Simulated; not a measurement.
# O2 (triplet): one geometry, many settings at distance O1–O2 = 2.583 Å, part 2 of 2

Gaussian basis; the settings change from run to run. Earlier steps stand in the parts before.

## 6. CCSD on ROHF/def2-mTZVP

The input, in.yaml:

```yaml
crystal:
  periodic: [false, false, false]
  atoms:
    - {symbol: O, position_ang: [0.000000, 0.000000, 0.000000]}
    - {symbol: O, position_ang: [0.000000, 0.000000, 2.583000]}
basis:
  gaussian: {orbitals: def2-mTZVP}
magnetization: {spin_polarized: false, initial_magnetization: 2}
hamiltonian: {pseudopotentials: {relativity: none}}
correlation: {method: ccsd, electrons: outside_noble_gas}
scf: {lower_state_search: light}
```

Launch:

```console
dft run in.yaml --threads 1 --pin off --events-out ev --progress --plain --max-ram 2393MiB
```

Output:

```text
Functional definition: HF
  name "HF"
  cite "Fock, Z. Phys. 61, 126 (1930) doi:10.1007/BF01340294"
  parent pbe
  exchange = exact_x
  correlation = 0
420 factors; integrals over basis functions are off by at most 8.1e-4 eV
mean field evaluation 1: about -4057.8039 eV, gradient 8.6e0 eV
mean field evaluation 2: about -4057.8040 eV, gradient 8.6e0 eV
mean field evaluation 4: about -4058.2419 eV, gradient 1.3e0 eV
mean field evaluation 8: about -4058.2491 eV, gradient 5.8e-2 eV
mean field evaluation 16: about -4060.8729 eV, gradient 8.8e0 eV
mean field evaluation 32: about -4058.2491 eV, gradient 2.4e-2 eV
mean field evaluation 64: about -4068.0343 eV, gradient 3.2e-1 eV
mean field evaluation 96: about -4061.6032 eV, gradient 1.0e1 eV
mean field evaluation 128: about -4064.4038 eV, gradient 3.5e-1 eV
mean field evaluation 160: about -4068.0511 eV, gradient 1.9e-1 eV
mean field evaluation 192: about -4067.9300 eV, gradient 5.0e-2 eV
mean field evaluation 224: about -4067.9295 eV, gradient 1.0e-4 eV
mean field evaluation 256: about -4061.7177 eV, gradient 3.6e-1 eV
mean field evaluation 288: about -4057.8509 eV, gradient 4.2e1 eV
mean field evaluation 320: about -4067.7532 eV, gradient 3.1e-1 eV
mean field evaluation 352: about -4067.7049 eV, gradient 9.6e0 eV
mean field evaluation 384: about -4067.9295 eV, gradient 7.9e-4 eV
mean field evaluation 416: about -4062.6260 eV, gradient 5.5e0 eV
mean field evaluation 448: about -4062.1313 eV, gradient 2.4e-2 eV
mean field evaluation 480: about -4061.7183 eV, gradient 1.6e-1 eV
mean field evaluation 512: about -4061.6814 eV, gradient 5.1e0 eV
mean field evaluation 544: about -4061.6542 eV, gradient 5.1e-3 eV
mean field evaluation 576: about -4060.8102 eV, gradient 2.3e-2 eV
mean field evaluation 608: about -4067.9295 eV, gradient 6.0e-4 eV
mean field evaluation 640: about -4067.9300 eV, gradient 4.7e-3 eV
mean field evaluation 672: about -4067.8442 eV, gradient 1.9e0 eV
mean field evaluation 704: about -4068.0872 eV, gradient 1.3e-3 eV
mean field evaluation 736: about -4067.7537 eV, gradient 4.3e-2 eV
mean field evaluation 768: about -4067.8955 eV, gradient 8.1e-1 eV
mean field evaluation 800: about -4058.8037 eV, gradient 1.5e0 eV
mean field evaluation 832: about -4067.9300 eV, gradient 4.1e-4 eV
mean field evaluation 864: about -4067.9224 eV, gradient 1.2e0 eV
mean field evaluation 896: about -4062.7655 eV, gradient 1.2e-3 eV
mean field evaluation 928: about -4062.7145 eV, gradient 1.3e-1 eV
mean field evaluation 960: about -4067.8807 eV, gradient 3.3e0 eV
mean field evaluation 992: about -4067.9295 eV, gradient 2.9e-3 eV
mean field evaluation 1024: about -4067.7539 eV, gradient 2.2e-1 eV
mean field -4068.08719716 eV, -149.4994470473 hartree, gradient 1.7e-6 eV, S^2 2.000000; 25 other end points of the search recorded, 0 dependent functions left out
mean field evaluation 1056: about -4058.9323 eV, gradient 3.6e0 eV
mean field evaluation 1088: about -4059.0800 eV, gradient 5.0e-3 eV
mean field evaluation 1120: about -4068.2460 eV, gradient 2.9e-2 eV
mean field evaluation 1152: about -4059.0800 eV, gradient 1.0e-3 eV
mean field evaluation 1184: about -4059.0800 eV, gradient 6.2e-4 eV
mean field evaluation 1216: about -4070.5389 eV, gradient 7.1e-2 eV
mean field evaluation 1248: about -4070.5312 eV, gradient 9.7e-2 eV
mean field evaluation 1280: about -4070.5326 eV, gradient 4.6e-3 eV
mean field evaluation 1312: about -4070.5350 eV, gradient 5.4e-1 eV
mean field evaluation 1344: about -4070.5348 eV, gradient 5.4e-1 eV
mean field evaluation 1376: about -4064.4298 eV, gradient 9.4e-1 eV
mean field evaluation 1408: about -4071.4940 eV, gradient 5.4e-1 eV
mean field evaluation 1440: about -4071.4995 eV, gradient 1.7e-1 eV
mean field evaluation 1472: about -4064.3883 eV, gradient 2.3e0 eV
mean field evaluation 1504: about -4064.4180 eV, gradient 1.4e-5 eV
determinant -4068.08719716 eV, -149.4994470473 hartree, with singles and doubles -4076.17365228 eV, -149.7966187914 hartree
determinant -4067.92999749 eV, -149.4936700659 hartree, with singles and doubles -4076.02963020 eV, -149.7913260778 hartree
determinant -4067.92952961 eV, -149.4936528716 hartree, with singles and doubles -4076.05153109 eV, -149.7921309205 hartree
determinant -4067.89824342 eV, -149.4925031252 hartree, with singles and doubles -4076.02891332 eV, -149.7912997330 hartree
determinant -4067.75371849 eV, -149.4871919319 hartree, with singles and doubles -4075.87953340 eV, -149.7858101219 hartree
determinant -4064.41800170 eV, -149.3646066010 hartree, with singles and doubles -4076.87865629 eV, -149.8225272111 hartree
determinant -4064.40068986 eV, -149.3639704025 hartree, with singles and doubles -4076.82765272 eV, -149.8206528644 hartree
determinant -4062.71281805 eV, -149.3019422578 hartree, with singles and doubles -4075.22765163 eV, -149.7618539089 hartree
determinant -4062.59695770 eV, -149.2976844682 hartree, with singles and doubles -4075.09871424 eV, -149.7571155471 hartree
determinant -4062.13130191 eV, -149.2805719337 hartree, with singles and doubles -4074.62797941 eV, -149.7398163613 hartree
determinant -4058.24912232 eV, -149.1379044653 hartree, with singles and doubles -4074.06500935 eV, -149.7191275933 hartree
determinant -4068.08719716 eV, -149.4994470473 hartree, with singles and doubles -4076.17851197 eV, -149.7967973818 hartree
determinant -4067.92999749 eV, -149.4936700659 hartree, with singles and doubles -4076.03420203 eV, -149.7914940893 hartree
determinant -4067.92952961 eV, -149.4936528716 hartree, with singles and doubles -4076.05425506 eV, -149.7922310248 hartree
determinant -4067.89824342 eV, -149.4925031252 hartree, with singles and doubles -4076.03397589 eV, -149.7914857788 hartree
determinant -4067.75371849 eV, -149.4871919319 hartree, with singles and doubles -4075.88974347 eV, -149.7861853351 hartree
determinant -4064.41800170 eV, -149.3646066010 hartree, with singles and doubles -4076.85388785 eV, -149.8216169878 hartree
determinant -4064.41800170 eV, -149.3646066010 hartree, with singles and doubles -4077.08974599 eV, -149.8302846144 hartree
determinant -4064.40068986 eV, -149.3639704025 hartree, with singles and doubles -4077.78697837 eV, -149.8559074320 hartree
unrestricted determinant -4070.55359197 eV, -149.5900853847 hartree, S^2 3.0044
2 core orbitals not correlated: weight in the atoms' cores, before any rotation towards them, 1.000 or more for the frozen orbitals, at most 0.000 for the correlated occupied ones
reference -4064.40068986 eV, -149.3639704025 hartree; 7, 5 occupied and 39, 41 virtual orbitals, 420 factors
second order -11.24948452 eV of doubles, -0.15078594 eV of singles
cycle   1  -13.38629005 eV  change   -1.5e-6 eV  update   2.7e-6
cycle   2  -13.38628879 eV  change    1.3e-6 eV  update   2.5e-6
WARN: the results are in doubt because among natural orbitals the method converges to other amplitudes
Total energy: -4077.78697865 eV, -149.8559074421 hartree
In doubt: among natural orbitals the method converges to other amplitudes
```

Wall time 16 s (1 thread of Arm Neoverse V1, shared host).

From the report: correlation -13.3863 eV; T1 0.229; largest double amplitude 0.33. Mind the lines of doubt at the end of the log.

## 7. NEVPT2(4,6)/6-31G

The input, in.yaml:

```yaml
crystal:
  periodic: [false, false, false]
  atoms:
    - {symbol: O, position_ang: [0.000000, 0.000000, 0.000000]}
    - {symbol: O, position_ang: [0.000000, 0.000000, 2.583000]}
basis:
  gaussian: {orbitals: 6-31G}
magnetization: {spin_polarized: false, initial_magnetization: 2}
correlation: {method: sc_nevpt2, electrons: outside_noble_gas, active_space: {window: {electrons: 4, orbitals: 6}, states: [{multiplicity: 3, weights: [1, 1, 0.5]}], root: 0}}
accuracy: high
```

Same command.

Output:

```text
Functional definition: HF
  name "HF"
  cite "Fock, Z. Phys. 61, 126 (1930) doi:10.1007/BF01340294"
  parent pbe
  exchange = exact_x
  correlation = 0
266 factors; integrals over basis functions are off by at most 3.1e-9 eV
mean field evaluation 1: about -4056.0746 eV, gradient 8.0e0 eV
mean field evaluation 2: about -4056.0743 eV, gradient 8.0e0 eV
mean field evaluation 4: about -4056.4285 eV, gradient 9.2e-1 eV
mean field evaluation 8: about -4056.4299 eV, gradient 4.7e-2 eV
mean field evaluation 16: about -4060.5203 eV, gradient 1.1e1 eV
mean field evaluation 32: about -4056.4299 eV, gradient 2.4e-4 eV
mean field evaluation 64: about -4060.8498 eV, gradient 4.0e-3 eV
mean field evaluation 96: about -4062.6659 eV, gradient 3.9e-1 eV
mean field evaluation 128: about -4060.7595 eV, gradient 2.0e-1 eV
mean field evaluation 160: about -4066.2700 eV, gradient 2.3e-1 eV
mean field evaluation 192: about -4062.6695 eV, gradient 1.4e-2 eV
mean field evaluation 224: about -4066.4001 eV, gradient 6.5e-1 eV
mean field evaluation 256: about -4066.4278 eV, gradient 4.1e-1 eV
mean field evaluation 288: about -4060.8541 eV, gradient 3.5e-1 eV
mean field evaluation 320: about -4059.4408 eV, gradient 2.1e-1 eV
mean field evaluation 352: about -4066.4300 eV, gradient 1.5e-8 eV
mean field -4066.43001389 eV, -149.4385466853 hartree, gradient 1.5e-8 eV, S^2 2.000000; 22 other end points of the search recorded, 0 dependent functions left out
reference -4062.65433394 eV, -149.2997930063 hartree; 9, 7 occupied and 9, 11 virtual orbitals, 266 factors
state -4069.74251517 eV, -149.5602788618 hartree
state -4067.58490638 eV, -149.4809882015 hartree
state -4067.56988507 eV, -149.4804361782 hartree
state -4069.74251517 eV, -149.5602788618 hartree; corrected -4072.44472117 eV, -149.6595831007 hartree
state -4067.58490638 eV, -149.4809882015 hartree; corrected -4070.25719426 eV, -149.5791929696 hartree
state -4067.56988507 eV, -149.4804361782 hartree; corrected -4070.22845769 eV, -149.5781369200 hartree
Total energy: -4072.44472117 eV, -149.6595831007 hartree
```

It took 6 s on 1 thread of Arm Neoverse V1, shared host.

From the report: 117 determinants; active occupations (of the averaged states) 1.09, 1.00, 1.00, 0.90, 0.00, 0.00.

## 8. CASSCF(4,5)/6-31G

The input, in.yaml:

```yaml
crystal:
  periodic: [false, false, false]
  atoms:
    - {symbol: O, position_ang: [0.000000, 0.000000, 0.000000]}
    - {symbol: O, position_ang: [0.000000, 0.000000, 2.583000]}
basis:
  gaussian: {orbitals: 6-31G}
magnetization: {spin_polarized: false, initial_magnetization: 2}
correlation: {active_space: {window: {electrons: 4, orbitals: 5}}}
scf: {lower_state_search: light}
```

Launched as before.

Output:

```text
Functional definition: HF
  name "HF"
  cite "Fock, Z. Phys. 61, 126 (1930) doi:10.1007/BF01340294"
  parent pbe
  exchange = exact_x
  correlation = 0
153 factors; integrals over basis functions are off by at most 1.8e-4 eV
mean field evaluation 1: about -4056.0746 eV, gradient 8.0e0 eV
mean field evaluation 2: about -4056.0743 eV, gradient 8.0e0 eV
mean field evaluation 4: about -4056.4285 eV, gradient 9.2e-1 eV
mean field evaluation 8: about -4056.4298 eV, gradient 6.2e-2 eV
mean field evaluation 16: about -4055.8686 eV, gradient 4.0e1 eV
mean field evaluation 32: about -4056.4298 eV, gradient 1.7e-3 eV
mean field evaluation 64: about -4060.3992 eV, gradient 2.1e-3 eV
mean field evaluation 96: about -4061.3644 eV, gradient 1.5e0 eV
mean field evaluation 128: about -4062.6543 eV, gradient 2.4e-5 eV
mean field evaluation 160: about -4062.6576 eV, gradient 3.9e-1 eV
mean field evaluation 192: about -4066.4296 eV, gradient 2.9e-2 eV
mean field evaluation 224: about -4066.2762 eV, gradient 2.2e-1 eV
mean field evaluation 256: about -4066.4296 eV, gradient 9.7e-2 eV
mean field evaluation 288: about -4060.0299 eV, gradient 2.6e-1 eV
mean field evaluation 320: about -4056.4298 eV, gradient 6.4e-5 eV
mean field -4066.42997521 eV, -149.4385452639 hartree, gradient 3.2e-6 eV, S^2 2.000000; 22 other end points of the search recorded, 0 dependent functions left out
reference -4066.42997521 eV, -149.4385452639 hartree; 9, 7 occupied and 9, 11 virtual orbitals, 153 factors
state -4069.63324411 eV, -149.5562632244 hartree
Total energy: -4069.63324411 eV, -149.5562632244 hartree
```

Run time: 2.1 s. Hardware: 1 thread of Arm Neoverse V1, shared host.

From the report: 100 determinants; active occupations 1.11, 1.00, 1.00, 0.89, 0.00.

## 9. MRCISD+Q(8,6)/STO-3G

The input, in.yaml:

```yaml
crystal:
  periodic: [false, false, false]
  atoms:
    - {symbol: O, position_ang: [0.000000, 0.000000, 0.000000]}
    - {symbol: O, position_ang: [0.000000, 0.000000, 2.583000]}
basis:
  gaussian: {orbitals: STO-3G}
magnetization: {spin_polarized: false, initial_magnetization: 2}
correlation: {method: fic_mrcisd_q, electrons: all, active_space: {window: {electrons: 8, orbitals: 6}, states: [{multiplicity: 3, weights: [0.5, 1, 1, 1]}, {multiplicity: 5, weights: [1]}]}}
accuracy: high
```

The command is unchanged.

Output:

```text
Functional definition: HF
  name "HF"
  cite "Fock, Z. Phys. 61, 126 (1930) doi:10.1007/BF01340294"
  parent pbe
  exchange = exact_x
  correlation = 0
143 factors; integrals over basis functions are off by at most 1.2e-8 eV
mean field evaluation 1: about -4000.4023 eV, gradient 1.5e0 eV
mean field evaluation 2: about -4000.4021 eV, gradient 1.5e0 eV
mean field evaluation 4: about -4000.4127 eV, gradient 4.4e-3 eV
mean field evaluation 8: about -4000.4127 eV, gradient 1.2e-8 eV
mean field evaluation 16: about -4010.3295 eV, gradient 1.3e1 eV
mean field evaluation 32: about -4005.3284 eV, gradient 2.1e0 eV
mean field evaluation 64: about -4005.8800 eV, gradient 6.2e-3 eV
mean field evaluation 96: about -4012.8144 eV, gradient 1.8e-1 eV
mean field evaluation 128: about -4012.7540 eV, gradient 1.2e-1 eV
mean field evaluation 160: about -4005.8800 eV, gradient 1.3e-7 eV
mean field evaluation 192: about -4004.1304 eV, gradient 3.6e-3 eV
mean field evaluation 224: about -4000.4127 eV, gradient 1.6e-9 eV
mean field -4012.83037501 eV, -147.4687962875 hartree, gradient 1.8e-8 eV, S^2 2.000000; 24 other end points of the search recorded, 0 dependent functions left out
reference -4007.54262283 eV, -147.2744749792 hartree; 9, 7 occupied and 1, 3 virtual orbitals, 143 factors
state -4016.63772892 eV, -147.6087139631 hartree
state -4016.63225012 eV, -147.6085126208 hartree
state -4016.63225012 eV, -147.6085126208 hartree
state -4016.62977781 eV, -147.6084217652 hartree
contracted CI cycle   1: correlation 0.00000000 eV, 0.0000000000 hartree, residual 3.25e-1 eV
contracted CI cycle   2: correlation -0.00208818 eV, -0.0000767393 hartree, residual 9.93e-2 eV
contracted CI cycle   3: correlation -0.00225118 eV, -0.0000827295 hartree, residual 2.99e-2 eV
contracted CI cycle   4: correlation -0.00226734 eV, -0.0000833233 hartree, residual 5.72e-3 eV
contracted CI cycle   5: correlation -0.00226772 eV, -0.0000833371 hartree, residual 8.14e-4 eV
contracted CI cycle   6: correlation -0.00226772 eV, -0.0000833373 hartree, residual 2.58e-4 eV
contracted CI cycle   7: correlation -0.00226773 eV, -0.0000833374 hartree, residual 1.20e-4 eV
contracted CI cycle   8: correlation -0.00226773 eV, -0.0000833374 hartree, residual 2.15e-5 eV
state -4016.63772892 eV, -147.6087139631 hartree; corrected -4016.63999678 eV, -147.6087973053 hartree
contracted CI cycle   1: correlation 0.00000000 eV, 0.0000000000 hartree, residual 3.20e-1 eV
contracted CI cycle   2: correlation -0.00192963 eV, -0.0000709127 hartree, residual 9.63e-2 eV
contracted CI cycle   3: correlation -0.00208040 eV, -0.0000764534 hartree, residual 2.95e-2 eV
contracted CI cycle   4: correlation -0.00209614 eV, -0.0000770317 hartree, residual 5.62e-3 eV
contracted CI cycle   5: correlation -0.00209650 eV, -0.0000770449 hartree, residual 6.39e-4 eV
contracted CI cycle   6: correlation -0.00209650 eV, -0.0000770450 hartree, residual 1.97e-4 eV
contracted CI cycle   7: correlation -0.00209650 eV, -0.0000770450 hartree, residual 4.66e-5 eV
contracted CI cycle   1: correlation 0.00000000 eV, 0.0000000000 hartree, residual 3.20e-1 eV
contracted CI cycle   2: correlation -0.00192963 eV, -0.0000709127 hartree, residual 9.63e-2 eV
contracted CI cycle   3: correlation -0.00208040 eV, -0.0000764534 hartree, residual 2.95e-2 eV
contracted CI cycle   4: correlation -0.00209614 eV, -0.0000770317 hartree, residual 5.62e-3 eV
contracted CI cycle   5: correlation -0.00209650 eV, -0.0000770449 hartree, residual 6.39e-4 eV
contracted CI cycle   6: correlation -0.00209650 eV, -0.0000770450 hartree, residual 1.97e-4 eV
contracted CI cycle   7: correlation -0.00209650 eV, -0.0000770450 hartree, residual 4.66e-5 eV
state -4016.63225012 eV, -147.6085126208 hartree; corrected -4016.63434673 eV, -147.6085896696 hartree
state -4016.63225012 eV, -147.6085126208 hartree; corrected -4016.63434673 eV, -147.6085896696 hartree
contracted CI cycle   1: correlation 0.00000000 eV, 0.0000000000 hartree, residual 3.26e-1 eV
contracted CI cycle   2: correlation -0.00204590 eV, -0.0000751854 hartree, residual 1.01e-1 eV
contracted CI cycle   3: correlation -0.00221242 eV, -0.0000813051 hartree, residual 2.99e-2 eV
contracted CI cycle   4: correlation -0.00222848 eV, -0.0000818951 hartree, residual 5.52e-3 eV
contracted CI cycle   5: correlation -0.00222882 eV, -0.0000819076 hartree, residual 5.98e-4 eV
contracted CI cycle   6: correlation -0.00222882 eV, -0.0000819076 hartree, residual 1.40e-4 eV
contracted CI cycle   7: correlation -0.00222882 eV, -0.0000819076 hartree, residual 3.74e-5 eV
state -4016.62977781 eV, -147.6084217652 hartree; corrected -4016.63200675 eV, -147.6085036771 hartree
state -4016.64115356 eV, -147.6088398163 hartree
contracted CI cycle   1: correlation 0.00000000 eV, 0.0000000000 hartree, residual 1.86e-1 eV
contracted CI cycle   2: correlation -0.00119062 eV, -0.0000437544 hartree, residual 4.92e-2 eV
contracted CI cycle   3: correlation -0.00126668 eV, -0.0000465498 hartree, residual 7.47e-3 eV
contracted CI cycle   4: correlation -0.00126686 eV, -0.0000465561 hartree, residual 1.69e-3 eV
contracted CI cycle   5: correlation -0.00126688 eV, -0.0000465569 hartree, residual 2.70e-4 eV
contracted CI cycle   6: correlation -0.00126688 eV, -0.0000465569 hartree, residual 6.57e-6 eV
contracted CI cycle   1: correlation 0.00000000 eV, 0.0000000000 hartree, residual 1.86e-1 eV
contracted CI cycle   2: correlation -0.00119062 eV, -0.0000437544 hartree, residual 4.92e-2 eV
contracted CI cycle   3: correlation -0.00126668 eV, -0.0000465498 hartree, residual 7.47e-3 eV
contracted CI cycle   4: correlation -0.00126686 eV, -0.0000465561 hartree, residual 1.69e-3 eV
contracted CI cycle   5: correlation -0.00126688 eV, -0.0000465569 hartree, residual 2.70e-4 eV
contracted CI cycle   6: correlation -0.00126688 eV, -0.0000465569 hartree, residual 6.57e-6 eV
state -4016.64115356 eV, -147.6088398163 hartree; corrected -4016.64242051 eV, -147.6088863756 hartree
Total energy: -4016.63624869 eV, -147.6086595655 hartree
```

Wall time 1.4 s (1 thread of Arm Neoverse V1, shared host).

From the report: 28 determinants; active occupations (of the averaged states) 1.51, 1.48, 1.39, 1.38, 1.18, 1.06.

## 10. All runs side by side

Where basis and cores are those of an earlier FCI/6-31G run (-4072.9489 eV), and the state is the same kind, the miss against it is given. † marks a result that the program doubts.

```
                                           level         correlated  functions  energy (eV)  from FCI (meV)    time
NEVPT4(SD)(10,7)/6-31G (beside a point charge) †  outside noble gas         18   -4072.8850                   3.6 s
                           CCSD on UHF/cc-pVTZ †  outside noble gas         60   -4079.4456                    40 s
                                CASCI(2,6)/6-31G                            18   -4066.4584          6490.6  0.45 s
                           MP2 on ROHF/6-31++G**  outside noble gas         38   -4072.6739                   1.4 s
                       CCSD on ROHF/def2-mTZVP †  outside noble gas         48   -4077.7870                    16 s
   NEVPT2(4,6)/6-31G (lowest root of an average)  outside noble gas         18   -4072.4447                     6 s
                               CASSCF(4,5)/6-31G                            18   -4069.6332          3315.7   2.1 s
   MRCISD+Q(8,6)/STO-3G (mean of several states)                all         10   -4016.6362                   1.4 s
```

## 11. What came out

This closing draws on all 2 parts.

| quantity | value |
| --- | --- |
| runs | 8 |
| quickest | CASCI(2,6)/6-31G, 0.45 s |
| slowest | CCSD on UHF/cc-pVTZ †, 40 s |

Total energies in different bases, with other cores or another treatment of relativity can't be set against each other. CCSD on UHF/cc-pVTZ † took 88 times as long as CASCI(2,6)/6-31G; the jobs differ in more than the method. Hartree-Fock, CASSCF and CASCI lack dynamic correlation by design.
